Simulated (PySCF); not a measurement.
B3LYP has the VWN-RPA correlation part, as in Gaussian. 

Computed with B3LYP-D3(BJ)/def2-TZVP in PySCF.

```python
import json, numpy as np
from pyscf import gto, dft
from fastk import lowrank_exchange
atoms = """
S      0.673588    -0.000003    -0.000002
H     -0.673588     0.000003     0.000002
"""
def scf(charge, spin, dm0=None):
    mol = gto.M(atom=atoms, basis='def2-tzvp', ecp={}, charge=charge, spin=spin, verbose=4, max_memory=5040)
    mf = dft.KS(mol, xc='b3lyp').density_fit(auxbasis="def2-universal-jkfit")
    mf.disp = 'd3bj'
    mf.grids.level = 3
    mf.conv_tol = 1e-8
    mf.max_cycle = 60
    mf.kernel(dm0)
    if not mf.converged:
        mf = mf.newton().run(mf.mo_coeff, mf.mo_occ).undo_soscf()
    return mf
mf = scf(0, 1)
lowrank_exchange(mf)  # same exchange matrices as the stock routine, built faster for response steps
mo, _, stable, _ = mf.stability(return_status=True)
if not stable:
    mf.kernel(mf.make_rdm1(mo, mf.mo_occ))
e, occ = np.ravel(mf.mo_energy), np.ravel(mf.mo_occ)
ev = 27.211386245988
occupied, empty = np.sort(e[occ > 0]) * ev, np.sort(e[occ == 0]) * ev
print("highest occupied levels (eV):", np.round(occupied[-6:], 3))
print("lowest empty levels (eV):", np.round(empty[:6], 3))
res = dict(converged=bool(mf.converged), energy=mf.e_tot, dispersion=float(mf.get_dispersion()) if mf.do_disp() else 0.0, nlc=bool(mf.do_nlc()), nao=mf.mol.nao, cycles=mf.cycles,
           occupied=occupied[-8:].tolist(), empty=empty[:8].tolist(), dipole=mf.dip_moment().tolist(), s2=float(mf.spin_square()[0]),
           mulliken=mf.mulliken_pop(verbose=3)[1].tolist(), meta_lowdin=mf.mulliken_meta(verbose=3)[1].tolist())
res["spin_pop"] = mf.mulliken_spin_pop(verbose=3)[1].tolist()
json.dump(res, open("result.json", "w"))
```

Output (fastk is a local helper that only speeds up exchange builds; the second block of atomic charges is the meta-Löwdin one):

```
nuclear repulsion = 6.28487693857277
number of shells = 17
number of NR pGTOs = 71
number of NR cGTOs = 43
basis = def2-tzvp
ecp = {}

******** <class 'pyscf.df.df_jk.DFUKS'> ********
method = DFUKS
initial guess = minao
damping factor = 0
level_shift factor = 0
DIIS = <class 'pyscf.scf.diis.CDIIS'>
diis_start_cycle = 1
diis_space = 8
diis_damp = 0
SCF conv_tol = 1e-08
SCF conv_tol_grad = None
SCF max_cycles = 60
direct_scf = False
number electrons alpha = 9  beta = 8
XC library pyscf.dft.libxc version 7.1.2
    S. Lehtola, C. Steigemann, M. J. T. Oliveira, and M. A. L. Marques,  SoftwareX 7, 1–5 (2018)
XC functionals = b3lyp
    P. J. Stephens, F. J. Devlin, C. F. Chabalowski, and M. J. Frisch,  J. Phys. Chem. 98, 11623 (1994)
radial grids:
    Treutler-Ahlrichs [JCP 102, 346 (1995); DOI:10.1063/1.469408] (M4) radial grids

becke partition: Becke, JCP 88, 2547 (1988); DOI:10.1063/1.454033
grids dens level: 3
symmetrized grids: False
small_rho_cutoff = 0
tot grids = 28688
******** <class 'pyscf.df.df.DF'> ********
auxbasis = def2-universal-jkfit
Calc dispersion correction with DFTD3.
Parameters: xc=b3lyp, version=d3bj, atm=False
init E= -398.679151540946
  alpha nocc = 9  HOMO = -0.282377749779172  LUMO = -0.00490641399331437

WARN: beta  nocc = 8  HOMO -0.282377749779192 >= LUMO -0.282377749779174

WARN: HOMO -0.282377749779172 >= LUMO -0.282377749779174

cycle= 1 E= -398.769315891542  delta_E= -0.0902  |g|= 0.0889  |ddm|= 0.704
  alpha nocc = 9  HOMO = -0.265149642314253  LUMO = 0.0162405499879483
  beta  nocc = 8  HOMO = -0.25074593043291  LUMO = -0.174741510268593
  HOMO = -0.250745930433  LUMO = -0.174741510269  gap/eV = 2.06819
cycle= 2 E= -398.772841438828  delta_E= -0.00353  |g|= 0.0532  |ddm|= 0.148
  alpha nocc = 9  HOMO = -0.279968078474099  LUMO = 0.0166758031173373
  beta  nocc = 8  HOMO = -0.266413112205679  LUMO = -0.185200342742601
  HOMO = -0.266413112206  LUMO = -0.185200342743  gap/eV = 2.20991
cycle= 3 E= -398.774639234442  delta_E= -0.0018  |g|= 0.0201  |ddm|= 0.0763
  alpha nocc = 9  HOMO = -0.277092699264561  LUMO = 0.0171180712695325
  beta  nocc = 8  HOMO = -0.264014309941295  LUMO = -0.180388989379402
  HOMO = -0.264014309941  LUMO = -0.180388989379  gap/eV = 2.27556
cycle= 4 E= -398.774840788462  delta_E= -0.000202  |g|= 0.0022  |ddm|= 0.0174
  alpha nocc = 9  HOMO = -0.276424104464727  LUMO = 0.0172281412502855
  beta  nocc = 8  HOMO = -0.263540294330991  LUMO = -0.179149657916071
  HOMO = -0.263540294331  LUMO = -0.179149657916  gap/eV = 2.29639
cycle= 5 E= -398.774844815067  delta_E= -4.03e-06  |g|= 0.000353  |ddm|= 0.00314
  alpha nocc = 9  HOMO = -0.276540552991499  LUMO = 0.0171470961457203
  beta  nocc = 8  HOMO = -0.263651797542636  LUMO = -0.179266392670915
  HOMO = -0.263651797543  LUMO = -0.179266392671  gap/eV = 2.29624
cycle= 6 E= -398.774844918315  delta_E= -1.03e-07  |g|= 0.000175  |ddm|= 0.000593
  alpha nocc = 9  HOMO = -0.276493119683018  LUMO = 0.0171781355458585
  beta  nocc = 8  HOMO = -0.263600218808644  LUMO = -0.17921769395376
  HOMO = -0.263600218809  LUMO = -0.179217693954  gap/eV = 2.29617
cycle= 7 E= -398.774844935866  delta_E= -1.76e-08  |g|= 3.39e-05  |ddm|= 0.000183
  alpha nocc = 9  HOMO = -0.276501004552884  LUMO = 0.0171753730140765
  beta  nocc = 8  HOMO = -0.263603451801853  LUMO = -0.179220032180844
  HOMO = -0.263603451802  LUMO = -0.179220032181  gap/eV = 2.29619
cycle= 8 E= -398.77484493713  delta_E= -1.26e-09  |g|= 3.33e-06  |ddm|= 4.61e-05
  alpha nocc = 9  HOMO = -0.276501885693243  LUMO = 0.0171747895870595
  beta  nocc = 8  HOMO = -0.26360364326074  LUMO = -0.179220809490786
  HOMO = -0.263603643261  LUMO = -0.179220809491  gap/eV = 2.29617
Extra cycle  E= -398.774844937147  delta_E= -1.67e-11  |g|= 1.22e-06  |ddm|= 5.09e-06
converged SCF energy = -398.774844937147  <S^2> = 0.75400275  2S+1 = 2.0039988
uhf_internal: lowest eigs of H = [-7.33582842e-06  2.82773798e-01  3.81607330e-01]
<class 'pyscf.df.df_jk.DFUKS'> wavefunction is stable in the internal stability analysis
highest occupied levels (eV): [-19.009 -11.283 -10.934  -8.796  -7.524  -7.173]
lowest empty levels (eV): [-4.877  0.242  0.467  4.489  4.724  7.025]
Calc dispersion correction with DFTD3.
Parameters: xc=b3lyp, version=d3bj, atm=False
Dipole moment(X, Y, Z, Debye): -0.86263,  0.00000,  0.00000
 ** Mulliken atomic charges   ( Nelec_alpha | Nelec_beta ) **
charge of  0S =     -0.15018  (     8.58623      7.56395 )
charge of  1H =      0.15018  (     0.41377      0.43605 )
 ** Mulliken pop alpha/beta on meta-lowdin orthogonal AOs **
 ** Mulliken atomic charges   ( Nelec_alpha | Nelec_beta ) **
charge of  0S =     -0.10602  (     8.56224      7.54378 )
charge of  1H =      0.10602  (     0.43776      0.45622 )
 ** Mulliken Spin Density (per atom)  **
spin density of  0 S =      1.02228
spin density of  1 H =     -0.02228
```

Cost: roughly 8 core-seconds.
